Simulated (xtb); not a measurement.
xtb input (GFN2-xTB):

```bash
xtb mol.xyz --gfn 2 --sp --chrg 0 --uhf 2
```
mol.xyz:
```
3

F      0.03923562     1.10057360    -0.27954166
O     -0.01962367     0.00815420     0.59730772
F     -0.02179237    -1.10782178    -0.25139853
```

Output:

```
-----------------------------------------------------------
     |                   =====================                   |
     |                           x T B                           |
     |                   =====================                   |
     |                         S. Grimme                         |
     |          Mulliken Center for Theoretical Chemistry        |
     |                    University of Bonn                     |
      -----------------------------------------------------------

   xtb is free software: you can redistribute it and/or modify it under
   the terms of the GNU Lesser General Public License as published by
   the Free Software Foundation, either version 3 of the License, or
   (at your option) any later version.

   xtb is distributed in the hope that it will be useful,
   but WITHOUT ANY WARRANTY; without even the implied warranty of
   MERCHANTABILITY or FITNESS FOR A PARTICULAR PURPOSE.  See the
   GNU Lesser General Public License for more details.

   Cite this work as:
   * C. Bannwarth, E. Caldeweyher, S. Ehlert, A. Hansen, P. Pracht,
     J. Seibert, S. Spicher, S. Grimme, WIREs Comput. Mol. Sci., 2020, 11,
     e01493. DOI: 10.1002/wcms.1493

   for GFN2-xTB:
   * C. Bannwarth, S. Ehlert and S. Grimme., J. Chem. Theory Comput., 2019,
     15, 1652-1671. DOI: 10.1021/acs.jctc.8b01176
   for GFN1-xTB:
   * S. Grimme, C. Bannwarth, P. Shushkov, J. Chem. Theory Comput., 2017,
     13, 1989-2009. DOI: 10.1021/acs.jctc.7b00118
   for GFN0-xTB:
   * P. Pracht, E. Caldeweyher, S. Ehlert, S. Grimme, ChemRxiv, 2019, preprint.
     DOI: 10.26434/chemrxiv.8326202.v1
   for GFN-FF:
   * S. Spicher and S. Grimme, Angew. Chem. Int. Ed., 2020, 59, 15665-15673.
     DOI: 10.1002/anie.202004239

   for ALPB and GBSA implicit solvation:
   * S. Ehlert, M. Stahn, S. Spicher, S. Grimme, J. Chem. Theory Comput.,
     2021, 17, 4250-4261. DOI: 10.1021/acs.jctc.1c00471

   for ddCOSMO and CPCM-X implicit solvation:
   * M. Stahn, S. Ehlert, S. Grimme, J. Phys. Chem. A,
     2023, XX, XXXX-XXXX. DOI: 10.1021/acs.jpca.3c04382

   for DFT-D4:
   * E. Caldeweyher, C. Bannwarth and S. Grimme, J. Chem. Phys., 2017,
     147, 034112. DOI: 10.1063/1.4993215
   * E. Caldeweyher, S. Ehlert, A. Hansen, H. Neugebauer, S. Spicher,
     C. Bannwarth and S. Grimme, J. Chem. Phys., 2019, 150, 154122.
     DOI: 10.1063/1.5090222
   * E. Caldeweyher, J.-M. Mewes, S. Ehlert and S. Grimme, Phys. Chem. Chem. Phys.
     2020, 22, 8499-8512. DOI: 10.1039/D0CP00502A

   for sTDA-xTB:
   * S. Grimme and C. Bannwarth, J. Chem. Phys., 2016, 145, 054103.
     DOI: 10.1063/1.4959605

   in the mass-spec context:
   * V. Asgeirsson, C. Bauer and S. Grimme, Chem. Sci., 2017, 8, 4879.
     DOI: 10.1039/c7sc00601b
   * J. Koopman and S. Grimme, ACS Omega 2019, 4, 12, 15120-15133.
     DOI: 10.1021/acsomega.9b02011

   for metadynamics refer to:
   * S. Grimme, J. Chem. Theory Comput., 2019, 155, 2847-2862
     DOI: 10.1021/acs.jctc.9b00143

   for SPH calculations refer to:
   * S. Spicher and S. Grimme, J. Chem. Theory Comput., 2021, 17, 1701-1714
     DOI: 10.1021/acs.jctc.0c01306

   for ONIOM refer to:
   * C. Plett, A. Katbashev, S. Ehlert, S. Grimme, M. Bursch,
     Phys. Chem. Chem. Phys., 2023, 25, 17860-17868. DOI: 10.1039/D3CP02178E

   for DIPRO refer to:
   * J. Kohn, N. Gildemeister, S. Grimme, D. Fazzi, A. Hansen,
     J. Chem. Phys., 2023, just accepted.

   for PTB refer to:
   * S. Grimme, M. Mueller, A. Hansen, J. Chem. Phys., 2023, 158, 124111.
     DOI: 10.1063/5.0137838

   with help from (in alphabetical order)
   P. Atkinson, C. Bannwarth, F. Bohle, G. Brandenburg, E. Caldeweyher
   M. Checinski, S. Dohm, S. Ehlert, S. Ehrlich, I. Gerasimov, C. Hölzer
   A. Katbashev, J. Kohn, J. Koopman, C. Lavigne, S. Lehtola, F. März, M. Müller,
   F. Musil, H. Neugebauer, J. Pisarek, C. Plett, P. Pracht, F. Pultar,
   J. Seibert, P. Shushkov, S. Spicher, M. Stahn, M. Steiner, T. Strunk,
   J. Stückrath, T. Rose, and J. Unsleber

   ID    Z sym.   atoms
    1    9 F      1, 3
    2    8 O      2

           -------------------------------------------------
          |                Calculation Setup                |
           -------------------------------------------------

           -------------------------------------------------
          |                 G F N 2 - x T B                 |
           -------------------------------------------------

        Reference                      10.1021/acs.jctc.8b01176
      * Hamiltonian:
        H0-scaling (s, p, d)           1.850000    2.230000    2.230000
        zeta-weighting                 0.500000
      * Dispersion:
        s8                             2.700000
        a1                             0.520000
        a2                             5.000000
        s9                             5.000000
      * Repulsion:
        kExp                           1.500000    1.000000
        rExp                           1.000000
      * Coulomb:
        alpha                          2.000000
        third order                    shell-resolved
        anisotropic                    true
        a3                             3.000000
        a5                             4.000000
        cn-shift                       1.200000
        cn-exp                         4.000000
        max-rad                        5.000000

          ...................................................
          :                      SETUP                      :
          :.................................................:
          :  # basis functions                  12          :
          :  # atomic orbitals                  12          :
          :  # shells                            6          :
          :  # electrons                        20          :
          :  max. iterations                   250          :
          :  Hamiltonian                  GFN2-xTB          :
          :  restarted?                      false          :
          :  GBSA solvation                  false          :
          :  PC potential                    false          :
          :  electronic temp.          300.0000000     K    :
          :  accuracy                    1.0000000          :
          :  -> integral cutoff          0.2500000E+02      :
          :  -> integral neglect         0.1000000E-07      :
          :  -> SCF convergence          0.1000000E-05 Eh   :
          :  -> wf. convergence          0.1000000E-03 e    :
          :  Broyden damping             0.4000000          :
          :  net charge                          0          :
          :  unpaired electrons                  2          :
          ...................................................

 iter      E             dE          RMSdq      gap      omega  full diag
   1    -13.0995222 -0.130995E+02  0.430E+00    1.00       0.0  T
   2    -13.1033801 -0.385796E-02  0.271E+00    0.98       1.0  T
   3    -13.1036341 -0.253984E-03  0.101E+00    1.02       1.0  T
   4    -13.1041378 -0.503669E-03  0.168E-01    1.03       1.0  T
   5    -13.1041447 -0.686043E-05  0.148E-02    1.04       3.9  T
   6    -13.1041447 -0.811054E-07  0.556E-03    1.04      10.4  T
   7    -13.1041447 -0.150633E-08  0.408E-04    1.04     141.5  T
   8    -13.1041447  0.404725E-10  0.269E-04    1.04     214.9  T

   *** convergence criteria satisfied after 8 iterations ***

         #    Occupation            Energy/Eh            Energy/eV
      -------------------------------------------------------------
         1        2.0000           -0.8972778             -24.4162
       ...           ...                  ...                  ...
         5        2.0000           -0.6603676             -17.9695
         6        2.0000           -0.6465521             -17.5936
         7        2.0000           -0.5809583             -15.8087
         8        2.0000           -0.5745971             -15.6356
         9        2.0000           -0.5743596             -15.6291
        10        1.0000           -0.5160357             -14.0420
        11        1.0000           -0.3103843              -8.4460 (HOMO)
        12                         -0.2719947              -7.4014 (LUMO)
      -------------------------------------------------------------
                  HL-Gap            0.0383896 Eh            1.0446 eV
             Fermi-level           -0.4180570 Eh          -11.3759 eV

 transition dipole moment (au) for excitation:          10          11
     X       Y       Z
   0.1716  -0.0047   0.0057  total (au/Debye):    0.172   0.437
 dE (eV)             :    5.596
 oscillator strength :  0.57231E-02

 SCC (total)                   0 d,  0 h,  0 min,  0.003 sec
 SCC setup                      ...        0 min,  0.000 sec (  3.054%)
 Dispersion                     ...        0 min,  0.000 sec (  0.760%)
 classical contributions        ...        0 min,  0.000 sec (  0.462%)
 integral evaluation            ...        0 min,  0.000 sec (  9.045%)
 iterations                     ...        0 min,  0.002 sec ( 50.562%)
 molecular gradient             ...        0 min,  0.000 sec ( 16.550%)
 printout                       ...        0 min,  0.001 sec ( 19.113%)

         :::::::::::::::::::::::::::::::::::::::::::::::::::::
         ::                     SUMMARY                     ::
         :::::::::::::::::::::::::::::::::::::::::::::::::::::
         :: total energy             -13.102568686231 Eh    ::
         :: gradient norm              0.306061979324 Eh/a0 ::
         :: HOMO-LUMO gap              1.044633683117 eV    ::
         ::.................................................::
         :: SCC energy               -13.104144743481 Eh    ::
         :: -> isotropic ES            0.000074280904 Eh    ::
         :: -> anisotropic ES          0.002452710611 Eh    ::
         :: -> anisotropic XC         -0.014243896530 Eh    ::
         :: -> dispersion             -0.000443136663 Eh    ::
         :: repulsion energy           0.001576057249 Eh    ::
         :: add. restraining           0.000000000000 Eh    ::
         :: total charge               0.000000000000 e     ::
         :::::::::::::::::::::::::::::::::::::::::::::::::::::

           -------------------------------------------------
          |                Property Printout                |
           -------------------------------------------------

    * Orbital Energies and Occupations

         #    Occupation            Energy/Eh            Energy/eV
      -------------------------------------------------------------
         1        2.0000           -0.8972778             -24.4162
         2        2.0000           -0.8929233             -24.2977
         3        2.0000           -0.7618968             -20.7323
         4        2.0000           -0.6744963             -18.3540
         5        2.0000           -0.6603676             -17.9695
         6        2.0000           -0.6465521             -17.5936
         7        2.0000           -0.5809583             -15.8087
         8        2.0000           -0.5745971             -15.6356
         9        2.0000           -0.5743596             -15.6291
        10        1.0000           -0.5160357             -14.0420
        11        1.0000           -0.3103843              -8.4460 (HOMO)
        12                         -0.2719947              -7.4014 (LUMO)
      -------------------------------------------------------------
                  HL-Gap            0.0383896 Eh            1.0446 eV
             Fermi-level           -0.4180570 Eh          -11.3759 eV

     #   Z          covCN         q      C6AA      α(0)
     1   9 F        0.874    -0.007     9.418     3.626
     2   8 O        1.746     0.014    14.293     5.105
     3   9 F        0.874    -0.007     9.418     3.626
Note: The following floating-point exceptions are signalling: IEEE_DENORMAL
normal termination of xtb

 Mol. C6AA /au·bohr⁶  :         98.107369
 Mol. C8AA /au·bohr⁸  :       1790.501384
 Mol. α(0) /au        :         12.356392

Wiberg/Mayer (AO) data.
largest (>0.10) Wiberg bond orders for each atom

 ---------------------------------------------------------------------------
     #   Z sym  total        # sym  WBO       # sym  WBO       # sym  WBO
 ---------------------------------------------------------------------------
     1   9 F    1.290 --     2 O    0.995     3 F    0.294
     2   8 O    1.991 --     1 F    0.995     3 F    0.995
     3   9 F    1.290 --     2 O    0.995     1 F    0.294
 ---------------------------------------------------------------------------

Topologies differ in total number of bonds
Writing topology from bond orders to xtbtopo.mol

molecular dipole:
                 x           y           z       tot (Debye)
 q only:       -0.001       0.000       0.023
   full:       -0.007       0.003       0.222       0.564
molecular quadrupole (traceless):
                xx          xy          yy          xz          yz          zz
 q only:        0.024      -0.003      -0.069      -0.001       0.001       0.046
  q+dip:        1.243      -0.080      -1.675       0.028       0.026       0.432
   full:        1.000      -0.056      -1.038       0.032       0.013       0.039

           -------------------------------------------------
          | TOTAL ENERGY              -13.102568686231 Eh   |
          | GRADIENT NORM               0.306061979324 Eh/α |
          | HOMO-LUMO GAP               1.044633683117 eV   |
           -------------------------------------------------

------------------------------------------------------------------------
------------------------------------------------------------------------
 total:
 SCF:
```
